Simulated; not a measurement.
# CH2N (quartet): wave-function methods side by side at angle C2–N1–H3 = 101.7°, cc-pVDZ, part 2 of 2

Gaussian basis; cc-pVDZ, core rule «outside noble gas», up to 2 orbitals frozen.

## 9. CASSCF and MRCISD+Q, 5 electrons in 5 orbitals

The input, in.yaml:

```yaml
crystal:
  periodic: [false, false, false]
  atoms:
    - {symbol: N, position_ang: [-0.018631, -0.180643, 0.655325]}
    - {symbol: C, position_ang: [0.103463, 0.154221, -0.733457]}
    - {symbol: H, position_ang: [-0.269125, 0.727300, 1.067468]}
    - {symbol: H, position_ang: [-0.704851, -0.054734, -1.434166]}
basis:
  gaussian: {orbitals: cc-pVDZ}
magnetization: {spin_polarized: false, initial_magnetization: 3}
correlation: {method: fic_mrcisd_q, electrons: outside_noble_gas, active_space: {window: {electrons: 5, orbitals: 5}}}
```

Run with:

```sh
> dft run in.yaml --threads 1 --pin off --events-out ev --progress --plain --max-ram 2393MiB
```

Standard output (excerpt; [...] marks lines left out):

```text
Functional definition: HF
  name "HF"
  cite "Fock, Z. Phys. 61, 126 (1930) doi:10.1007/BF01340294"
  parent pbe
[...]
359 factors; integrals over basis functions are off by at most 8.6e-4 eV
[...]
mean field -2539.09903573 eV, -93.3101685001 hartree, gradient 2.1e-6 eV, S^2 3.750000; 0 other end points of the search recorded, 0 dependent functions left out
reference -2539.09903573 eV, -93.3101685001 hartree; 9, 6 occupied and 29, 32 virtual orbitals, 359 factors
state -2539.62208396 eV, -93.3293901678 hartree
contracted CI cycle   1: correlation 0.00000000 eV, 0.0000000000 hartree, residual 2.31e1 eV
contracted CI cycle   2: correlation -5.82243164 eV, -0.2139704162 hartree, residual 3.90e0 eV
contracted CI cycle   3: correlation -6.01567273 eV, -0.2210718953 hartree, residual 1.02e0 eV
contracted CI cycle   4: correlation -6.03050685 eV, -0.2216170392 hartree, residual 3.09e-1 eV
[...]
contracted CI cycle   3: correlation -6.20400345 eV, -0.2279929215 hartree, residual 1.19e0 eV
contracted CI cycle   4: correlation -6.22345869 eV, -0.2287078883 hartree, residual 4.05e-1 eV
contracted CI cycle   5: correlation -6.22591261 eV, -0.2287980683 hartree, residual 1.53e-1 eV
contracted CI cycle   6: correlation -6.22625706 eV, -0.2288107267 hartree, residual 5.82e-2 eV
contracted CI cycle   7: correlation -6.22630375 eV, -0.2288124425 hartree, residual 2.13e-2 eV
contracted CI cycle   8: correlation -6.22631011 eV, -0.2288126763 hartree, residual 7.98e-3 eV
contracted CI cycle   9: correlation -6.22631115 eV, -0.2288127143 hartree, residual 3.43e-3 eV
contracted CI cycle  10: correlation -6.22631133 eV, -0.2288127211 hartree, residual 1.56e-3 eV
state -2539.38420659 eV, -93.3206483357 hartree; corrected -2546.12597636 eV, -93.5684038051 hartree
state -2539.62208396 eV, -93.3293901678 hartree; corrected -2546.14339655 eV, -93.5690439852 hartree
Total energy: -2546.14339655 eV, -93.5690439852 hartree
```

Run time: 1.1 s. Hardware: 1 thread of Arm Neoverse V1, shared host.

From the report: 25 determinants; active occupations 1.98, 1.00, 1.00, 1.00, 0.02.

## 10. CASSCF and NEVPT2, 5 electrons in 5 orbitals

Changes to in.yaml since step 9:

```diff
@@ -10,2 +10,2 @@
 magnetization: {spin_polarized: false, initial_magnetization: 3}
-correlation: {method: fic_mrcisd_q, electrons: outside_noble_gas, active_space: {window: {electrons: 5, orbitals: 5}}}
+correlation: {method: sc_nevpt2, electrons: outside_noble_gas, active_space: {window: {electrons: 5, orbitals: 5}}}
```

Same command.

Standard output (excerpt; [...] marks lines left out):

```text
Functional definition: HF
  name "HF"
  cite "Fock, Z. Phys. 61, 126 (1930) doi:10.1007/BF01340294"
  parent pbe
[...]
359 factors; integrals over basis functions are off by at most 8.6e-4 eV
[...]
mean field -2539.09903573 eV, -93.3101685001 hartree, gradient 2.1e-6 eV, S^2 3.750000; 0 other end points of the search recorded, 0 dependent functions left out
reference -2539.09903573 eV, -93.3101685001 hartree; 9, 6 occupied and 29, 32 virtual orbitals, 359 factors
state -2539.62208396 eV, -93.3293901678 hartree
state -2539.62208396 eV, -93.3293901678 hartree; corrected -2545.12538496 eV, -93.5316327493 hartree
state -2539.38420659 eV, -93.3206483357 hartree
state -2539.38420659 eV, -93.3206483357 hartree; corrected -2544.96974135 eV, -93.5259129521 hartree
state -2539.62208396 eV, -93.3293901678 hartree; corrected -2545.12538496 eV, -93.5316327493 hartree
Total energy: -2545.12538496 eV, -93.5316327493 hartree
```

Run time: 0.54 s. Hardware: 1 thread of Arm Neoverse V1, shared host.

From the report: 25 determinants; active occupations 1.98, 1.00, 1.00, 1.00, 0.02.

## 11. CASSCF and MRCISD+Q, 11 electrons in 10 orbitals

Changes to in.yaml since step 10:

```diff
@@ -10,2 +10,2 @@
 magnetization: {spin_polarized: false, initial_magnetization: 3}
-correlation: {method: sc_nevpt2, electrons: outside_noble_gas, active_space: {window: {electrons: 5, orbitals: 5}}}
+correlation: {method: fic_mrcisd_q, electrons: outside_noble_gas, active_space: {window: {electrons: 11, orbitals: 10}, shells: [{species: C, l: s, shell: 2}, {species: C, l: p, shell: 2}, {species: H, l: s, shell: 1}, {species: "N", l: s, shell: 2}, {species: "N", l: p, shell: 2}]}}
```

The command is unchanged.

Standard output (excerpt; [...] marks lines left out):

```text
Functional definition: HF
  name "HF"
  cite "Fock, Z. Phys. 61, 126 (1930) doi:10.1007/BF01340294"
  parent pbe
[...]
706 factors; integrals over basis functions are off by at most 1.7e-7 eV
[...]
mean field -2539.09907530 eV, -93.3101699541 hartree, gradient 2.1e-6 eV, S^2 3.750000; 0 other end points of the search recorded, 0 dependent functions left out
reference -2539.09907530 eV, -93.3101699541 hartree; 9, 6 occupied and 29, 32 virtual orbitals, 706 factors
state -2541.14976874 eV, -93.3855315479 hartree
contracted CI cycle   1: correlation 0.00000000 eV, 0.0000000000 hartree, residual 2.08e1 eV
contracted CI cycle   2: correlation -4.58554477 eV, -0.1685156620 hartree, residual 3.74e0 eV
contracted CI cycle   3: correlation -4.73569521 eV, -0.1740335889 hartree, residual 6.93e-1 eV
contracted CI cycle   4: correlation -4.74151844 eV, -0.1742475889 hartree, residual 1.64e-1 eV
contracted CI cycle   5: correlation -4.74183591 eV, -0.1742592554 hartree, residual 3.85e-2 eV
contracted CI cycle   6: correlation -4.74185281 eV, -0.1742598767 hartree, residual 8.38e-3 eV
contracted CI cycle   7: correlation -4.74185358 eV, -0.1742599051 hartree, residual 1.83e-3 eV
contracted CI cycle   8: correlation -4.74185362 eV, -0.1742599064 hartree, residual 3.90e-4 eV
state -2541.14976874 eV, -93.3855315479 hartree; corrected -2546.17010812 eV, -93.5700256173 hartree
Total energy: -2546.17010812 eV, -93.5700256173 hartree
Checks for a lower state left out: starts, orbital_swaps
```

Wall time 10 s (1 thread of Arm Neoverse V1, shared host); peak memory 0.78 GiB.

From the report: 25,200 determinants; active occupations 1.99, 1.98, 1.98, 1.97, 1.00, 1.00, 1.00, 0.03, 0.03, 0.02.

## 12. CASSCF and NEVPT2, 11 electrons in 10 orbitals

The input, in.yaml:

```yaml
crystal:
  periodic: [false, false, false]
  atoms:
    - {symbol: N, position_ang: [-0.018631, -0.180643, 0.655325]}
    - {symbol: C, position_ang: [0.103463, 0.154221, -0.733457]}
    - {symbol: H, position_ang: [-0.269125, 0.727300, 1.067468]}
    - {symbol: H, position_ang: [-0.704851, -0.054734, -1.434166]}
basis:
  gaussian: {orbitals: cc-pVDZ}
magnetization: {spin_polarized: false, initial_magnetization: 3}
correlation: {method: sc_nevpt2, electrons: outside_noble_gas, active_space: {window: {electrons: 11, orbitals: 10}, shells: [{species: C, l: s, shell: 2}, {species: C, l: p, shell: 2}, {species: H, l: s, shell: 1}, {species: "N", l: s, shell: 2}, {species: "N", l: p, shell: 2}]}}
```

The command is unchanged.

Standard output:

```text
Functional definition: HF
  name "HF"
  cite "Fock, Z. Phys. 61, 126 (1930) doi:10.1007/BF01340294"
  parent pbe
  exchange = exact_x
  correlation = 0
706 factors; integrals over basis functions are off by at most 1.7e-7 eV
mean field evaluation 1: about -2537.6435 eV, gradient 1.3e1 eV
mean field evaluation 2: about -2537.6445 eV, gradient 1.3e1 eV
mean field evaluation 4: about -2539.0574 eV, gradient 1.3e0 eV
mean field evaluation 8: about -2539.0954 eV, gradient 2.3e-1 eV
mean field -2539.09907530 eV, -93.3101699541 hartree, gradient 2.1e-6 eV, S^2 3.750000; 0 other end points of the search recorded, 0 dependent functions left out
reference -2539.09907530 eV, -93.3101699541 hartree; 9, 6 occupied and 29, 32 virtual orbitals, 706 factors
state -2541.14976874 eV, -93.3855315479 hartree
state -2541.14976874 eV, -93.3855315479 hartree; corrected -2545.24244288 eV, -93.5359345485 hartree
Total energy: -2545.24244288 eV, -93.5359345485 hartree
Checks for a lower state left out: starts, orbital_swaps
```

Wall time 3.2 s (1 thread of Arm Neoverse V1, shared host).

From the report: 25,200 determinants; active occupations 1.99, 1.98, 1.98, 1.97, 1.00, 1.00, 1.00, 0.03, 0.03, 0.02.

## 13. Natural occupations

Natural occupations of the CASSCF valence state about the gap (report; correlated orbitals 2 to 10): 1.981, 1.976, 1.971, 1.004, 1.001, 0.999, 0.028, 0.025, 0.020. The count of effectively unpaired electrons, Σ n²(2 − n)², is 3.01; a single determinant of this spin has 3.

## 14. The ladder

The yardstick is UCCSDT(Q), where the cluster series has nearly closed. Rows without a time come out of other runs: HF, MP2 and CCSD of CCSD(T), CCSDT of CCSDT(Q), CASSCF and MRCISD of the multireference runs.

Differences are taken before rounding.

```csv
method,energy from the lowest RHF (meV),from UCCSDT(Q) (meV),time
RHF,0.0,+7105.0,
UHF,-184.2,+6920.8,
RMP2,-6076.6,+1028.3,
UMP2,-6066.6,+1038.3,
CISD,-6518.1,+586.8,4 s
RCCSD,-6914.7,+190.3,
UCCSD,-6917.9,+187.1,
RCCSD(T),-7071.7,+33.3,1 s
UCCSD(T),-7072.6,+32.4,0.99 s
BCCD(T),-7071.7,+33.3,1.2 s
RCCSDT,-7093.0,+12.0,
UCCSDT,-7094.4,+10.6,
RCCSDT(Q),-7103.1,+1.9,30 s
UCCSDT(Q),-7105.0,0,27 s
CASSCF pair,-523.0,+6581.9,
NEVPT2 pair,-6026.3,+1078.6,0.54 s
MRCISD pair,-6555.4,+549.6,
MRCISD+Q pair,-7044.4,+60.6,1.1 s
CASSCF valence,-2050.7,+5054.2,
NEVPT2 valence,-6143.4,+961.6,3.2 s
MRCISD valence,-6792.6,+312.4,
MRCISD+Q valence,-7071.1,+33.9,10 s
```

Among the levels timed on like hardware and quicker than the yardstick, those that no quicker one beats, quickest first: NEVPT2 pair (0.54 s, +1078.6 meV); UCCSD(T) (0.99 s, +32.4 meV).

## 15. What came out

This closing draws on all 2 parts.

| quantity | value |
| --- | --- |
| UCCSDT(Q) below the RHF energy | -7.1050 eV |
| RMP2 from UCCSDT(Q) | +1028.3 meV |
| UMP2 from UCCSDT(Q) | +1038.3 meV |
| RCCSD from UCCSDT(Q) | +190.3 meV |
| RCCSD(T) from UCCSDT(Q) | +33.3 meV |
| UCCSD(T) from UCCSDT(Q) | +32.4 meV |
| RCCSDT(Q) from UCCSDT(Q) | +1.9 meV |
| NEVPT2 pair from UCCSDT(Q) | +1078.6 meV |
| MRCISD+Q pair from UCCSDT(Q) | +60.6 meV |
| NEVPT2 valence from UCCSDT(Q) | +961.6 meV |
| levels within 1 kcal/mol (43 meV) | RCCSD(T), UCCSD(T), BCCD(T), RCCSDT, UCCSDT, RCCSDT(Q), MRCISD+Q valence |
| T1 diagnostic | 0.022 |
| effectively unpaired electrons | 3.01 |

**Reading.** RCCSD(T) misses by +33.3 meV, 0.5 % of the correlation energy. One determinant dominates. Of the multireference levels listed MRCISD+Q valence comes nearest in total energy (+33.9 meV), which doesn't show that its space is the better one. These misses are within one basis, not against nature; the frozen cores of restricted and unrestricted runs differ, which can shift their rows.

UCCSD(T) reaches 32.4 meV from the reference in 0.99 s, where UCCSDT(Q) took 27 s; the quickest level in the cost chart, NEVPT2 pair, takes 0.54 s and misses by 1078.6 meV.
